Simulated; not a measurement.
# Property card for SnSe

SnSe:
```
SnSe
1.0
    8.68218     0.00000     0.00000
    0.00000     4.07692     0.00000
    0.00000     0.00000     6.40635
Sn Se
4 4
Cartesian
  4.27697   1.01923   4.69207
  8.61806   1.01923   4.91746
  4.40521   3.05769   1.71429
  0.06412   3.05769   1.48889
  5.89250   1.01923   0.58710
  1.55141   1.01923   2.61608
  2.78968   3.05769   5.81926
  7.13078   3.05769   3.79027
```

Space group Pnma (No. 62); conventional cell a = 8.6822 Å, b = 4.0769 Å, c = 6.4064 Å, α = 90.00°, β = 90.00°, γ = 90.00°.

Method: r²SCAN in a plane-wave PAW code. The cell and atoms are relaxed at this level. Other levels are named where they apply.

### Cell and energy

```yaml
volume_per_atom: 28.35 Å³
density: 5.79 g/cm³
Formation energy from the elements (no fitted shifts): -0.43 eV/atom
```

### Electronic structure

```yaml
band_gap: 0.94 eV (indirect)
valence_band_maximum: on the Γ–X line, 56 % of the way from Γ (k = 0.281, 0.000, 0.000 in fractions of the reciprocal vectors)
conduction_band_minimum: off the standard path, at k = (0.000, 0.469, 0.427) in fractions of the reciprocal vectors
smallest_direct_gap_on_the_standard_path: 1.10 eV
electron_effective_mass: 0.27, 0.27, 0.66 mₑ (principal values)
Electron effective mass with spin–orbit coupling: 0.24, 0.33, 0.76 mₑ (principal values)
hole_effective_mass: 0.54, 0.54, 0.89 mₑ (principal values)
Hole effective mass with spin–orbit coupling: 0.51, 0.54, 0.91 mₑ (principal values)
HSE06 gap on the r²SCAN cell: 1.11 eV
Gap with spin–orbit coupling: 0.90 eV
```

### Mechanics

```yaml
Bulk modulus (Birch–Murnaghan fit): 20.6 GPa
Pressure derivative B′: 7.6
Elastic constants (relaxed ions, GPa): C11 = 29.3, C22 = 63.5, C33 = 37.4, C12 = 21.1, C13 = 10.5, C23 = 17.5, C44 = 21.4, C55 = 9.3, C66 = 19.8
mechanical_stability: stable (all eigenvalues of C positive)
hill_bulk_and_shear_moduli: 23.4 and 14.5 GPa
Young's modulus: 36.0 GPa
Poisson's ratio: 0.24
debye_temperature_from_the_elastic_constants: 171 K
```

### Phonons

```yaml
Highest zone-centre frequency (without LO–TO term): 185 cm⁻¹
zone_centre_stability: no imaginary mode at Γ
```

### Charges

```yaml
bader_charges: Sn +0.87, Se -0.87 e
```

Measured values beside these (the calculation is for a static lattice, so differences also hold thermal and zero-point effects unless the basis says static lattice):

| quantity | measured | r²SCAN | basis and source |
|---|---|---|---|
| gap (eV) | 0.91 | 0.94 (0.90 with spin–orbit coupling); HSE06 1.11 | compiled measured gap; kind and temperature not stated; temperature not stated; as given in Manish Kothakonda, Aaron D. Kaplan, Eric B. Isaacs et al., ACS Materials Au (2022), arXiv:2208.02841 |

The r²SCAN relaxation kept the symmetry of its start. The volume moved by 45 % from the start of the relaxation. The references are the lowest solids computed at this level, not always the standard phases. Spin–orbit coupling is left out wherever it is not named.

Potentials: the later of the program's two PAW sets.
